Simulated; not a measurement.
# SiPH3 (triplet): trial inputs and their diagnosis

2 inputs are run for SiPH3 (triplet) as typed; the log has to tell whether the result can be used and what must change.

Computed with an electronic-structure code, Gaussian basis. Level: the settings change from run to run.

9 further runs of the same task are left out: 9 set aside as unsound or not needed. Runs told in other sessions of the task aren't counted.

### Step 1. The system

The geometry is a PBE0/def2-TZVP stationary point (not a proven minimum) of the parent state, kept for this charge and spin.

5 atoms, charge 0, spin multiplicity 3.

Atoms are counted from 1 here; the program's logs count them from 0.

Bond lengths: Si1–P2 2.174 Å, Si1–H3 1.524 Å, P2–H4 1.409 Å, P2–H5 1.408 Å. Angles: P2–Si1–H3 87.8°, Si1–P2–H4 117.1°, Si1–P2–H5 112.4°, H4–P2–H5 102.2°.

### Step 2. Attempt 1

Contents of in.yaml:

```yaml
crystal:
  periodic: [false, false, false]
  atoms:
    - {symbol: Si, position_ang: [-0.080108, 0.154096, 2.214604]}
    - {symbol: P, position_ang: [0.139318, -0.051491, -1.882098]}
    - {symbol: H, position_ang: [0.032909, -2.723774, 2.256672]}
    - {symbol: H, position_ang: [-1.144399, -2.061748, -3.063927]}
    - {symbol: H, position_ang: [-0.937586, 2.074050, -3.064610]}
basis:
  gaussian: {orbitals: STO-3G}
magnetization: {spin_polarized: false, initial_magnetization: 2}
correlation: {method: ccsd, electrons: valence}
```

Launch:

```
$ dft run in.yaml --threads 1 --pin off --events-out ev --progress --plain --max-ram 2393MiB
```

What it wrote:

```text
Functional definition: HF
  name "HF"
  cite "Fock, Z. Phys. 61, 126 (1930) doi:10.1007/BF01340294"
  parent pbe
  exchange = exact_x
  correlation = 0
215 factors; integrals over basis functions are off by at most 2.5e-5 eV
mean field evaluation 1: about -16948.0672 eV, gradient 2.0e1 eV
mean field evaluation 2: about -16948.0881 eV, gradient 2.0e1 eV
mean field evaluation 4: about -16939.0331 eV, gradient 2.4e1 eV
mean field evaluation 8: about -16944.1107 eV, gradient 1.6e1 eV
mean field evaluation 16: about -16962.0099 eV, gradient 4.4e-2 eV
mean field evaluation 32: about -16958.0329 eV, gradient 1.2e1 eV
mean field evaluation 64: about -16963.3603 eV, gradient 6.2e-1 eV
mean field evaluation 96: about -16964.2571 eV, gradient 1.4e0 eV
mean field evaluation 128: about -16964.2677 eV, gradient 1.9e-2 eV
mean field evaluation 160: about -16958.2507 eV, gradient 4.2e0 eV
mean field evaluation 192: about -16964.2959 eV, gradient 1.8e-1 eV
mean field evaluation 224: about -16964.2613 eV, gradient 4.9e-2 eV
mean field evaluation 256: about -16964.2616 eV, gradient 2.2e-2 eV
mean field evaluation 288: about -16963.5828 eV, gradient 4.1e0 eV
mean field evaluation 320: about -16960.7014 eV, gradient 8.7e0 eV
mean field evaluation 352: about -16956.7529 eV, gradient 1.3e1 eV
mean field evaluation 384: about -16961.5488 eV, gradient 1.2e-1 eV
mean field evaluation 416: about -16961.6705 eV, gradient 3.3e0 eV
mean field evaluation 448: about -16962.3373 eV, gradient 2.0e0 eV
mean field evaluation 480: about -16961.0736 eV, gradient 2.8e0 eV
mean field evaluation 512: about -16962.2191 eV, gradient 1.8e0 eV
mean field evaluation 544: about -16958.6319 eV, gradient 1.2e0 eV
mean field evaluation 576: about -16962.4326 eV, gradient 2.0e0 eV
mean field evaluation 608: about -16964.2615 eV, gradient 4.8e-9 eV
mean field -16964.29643520 eV, -623.4263951806 hartree, gradient 3.0e-6 eV, S^2 2.000000; 30 other end points of the search recorded, 0 dependent functions left out
[... 8 lines left out ...]
determinant -16964.29643520 eV, -623.4263951806 hartree, with singles and doubles -16969.00944177 eV, -623.5995949772 hartree
determinant -16964.26152057 eV, -623.4251120916 hartree, with singles and doubles -16969.03438596 eV, -623.6005116595 hartree
determinant -16964.17359743 eV, -623.4218809756 hartree, with singles and doubles -16968.97944660 eV, -623.5984926752 hartree
determinant -16963.37066428 eV, -623.3923737268 hartree, with singles and doubles -16969.88260764 eV, -623.6316832312 hartree
determinant -16962.48388615 eV, -623.3597852316 hartree, with singles and doubles -16968.77208854 eV, -623.5908724072 hartree
determinant -16962.27408601 eV, -623.3520752185 hartree, with singles and doubles -16968.80734889 eV, -623.5921682010 hartree
determinant -16962.20317306 eV, -623.3494692157 hartree, with singles and doubles -16968.73092330 eV, -623.5893596123 hartree
determinant -16962.00989647 eV, -623.3423664322 hartree, with singles and doubles -16971.89830787 eV, -623.7057588482 hartree
determinant -16961.99652475 eV, -623.3418750303 hartree, with singles and doubles -16971.90557432 eV, -623.7060258855 hartree
determinant -16961.98435701 eV, -623.3414278743 hartree, with singles and doubles -16968.51567293 eV, -623.5814493071 hartree
determinant -16961.57199426 eV, -623.3262738225 hartree, with singles and doubles -16969.79734452 eV, -623.6285498695 hartree
determinant -16961.53299195 eV, -623.3248405142 hartree, with singles and doubles -16969.77687776 eV, -623.6277977296 hartree
determinant -16964.29643520 eV, -623.4263951806 hartree, with no singles and doubles
determinant -16963.37066428 eV, -623.3923737268 hartree, with no singles and doubles
determinant -16962.00989647 eV, -623.3423664322 hartree, with no singles and doubles
determinant -16961.99652475 eV, -623.3418750303 hartree, with no singles and doubles
unrestricted determinant -16973.02143649 eV, -623.7470330639 hartree, S^2 4.8434
10 core orbitals not correlated: weight in the atoms' cores, before any rotation towards them, 1.000 or more for the frozen orbitals, at most 0.000 for the correlated occupied ones
[... 1 line left out ...]
second order -6.38508347 eV of doubles, -0.02782102 eV of singles
[... 299 lines left out ...]
the amplitudes didn't converge, or were refused; trying again from the screening CCSD amplitudes
[... 299 lines left out ...]
Error: not converged in 300 cycles: update norm 4.475e-5, energy change -2.750e-5 eV, smallest ratio of the change in the update to the step in singles and doubles: 7.3e-3
```

Run time: 7.5 s. Hardware: 1 thread of Arm Neoverse V1, shared host.

**Diagnosis.** The run did not converge. The coordinates are scaled by the bohr-ångström factor. The shortest distance is 2.66 Å, against 1.41 Å in the geometry of step 1. Cure: restore the coordinates in ångström.

### Step 3. Attempt 2

Contents of in.yaml:

```yaml
crystal:
  periodic: [false, false, false]
  atoms:
    - {symbol: Si, position_ang: [0.073725, 0.022752, -0.695977]}
    - {symbol: P, position_ang: [0.073725, -0.027248, -0.995977]}
    - {symbol: H, position_ang: [0.017415, -1.441379, 1.194196]}
    - {symbol: H, position_ang: [-0.605598, -1.091045, -1.621383]}
    - {symbol: H, position_ang: [-0.496156, 1.097555, -1.621744]}
basis:
  gaussian: {orbitals: "6-31G*"}
magnetization: {spin_polarized: false, initial_magnetization: 2}
correlation: {method: sc_nevpt2, electrons: outside_noble_gas, active_space: {window: {electrons: 4, orbitals: 7}}}
```

Launched as before.

What it wrote, cut to the lines that bear on the results:

```text
Functional definition: HF
  name "HF"
  cite "Fock, Z. Phys. 61, 126 (1930) doi:10.1007/BF01340294"
  parent pbe
[...]
445 factors; integrals over basis functions are off by at most 4.1e-4 eV
[...]
a density is far from that of the atoms, so the factors are made again for it
501 factors; integrals over basis functions are off by at most 8.0e-5 eV
[...]
mean field -15010.26673869 eV, -551.6171283225 hartree, gradient 3.4e-6 eV, S^2 2.000000; 2 other end points of the search recorded, 0 dependent functions left out
reference -15010.26673869 eV, -551.6171283225 hartree; 17, 15 occupied and 27, 29 virtual orbitals, 501 factors
state -15011.08259432 eV, -551.6471104639 hartree
state -15011.08259432 eV, -551.6471104639 hartree; corrected -15014.13453349 eV, -551.7592671600 hartree
state -15010.92007057 eV, -551.6411378264 hartree
state -15010.92007057 eV, -551.6411378264 hartree; corrected -15014.39407703 eV, -551.7688052091 hartree
state -15010.92007057 eV, -551.6411378264 hartree; corrected -15014.39407703 eV, -551.7688052091 hartree
WARN: the results are in doubt because another end's mean lies 0.163 eV lower, and its corrected mean 0.260 eV higher
Total energy: -15014.39407703 eV, -551.7688052091 hartree
In doubt: another end's mean lies 0.163 eV lower, and its corrected mean 0.260 eV higher
```

Wall time 4.9 s (1 thread of Arm Neoverse V1, shared host).

What is wrong: The run converged, which proves nothing about the input. One atom lies on top of another. The shortest distance is 0.30 Å, against 1.41 Å in the geometry of step 1. Its energy belongs to another geometry. Cure: restore its position.

### Step 4. Summary

```csv
attempt,level,ended,cause,time
1,CCSD on ROHF/STO-3G,not converged,the coordinates are scaled by the bohr-ångström factor,7.5 s
2,"NEVPT2(4,7)/6-31G*",converged,one atom lies on top of another,4.9 s
```

1 not converged, 1 converged. The input that converges on a wrong geometry or spin is the dangerous one: no error points at it, so geometry and ⟨S²⟩ have to be checked.
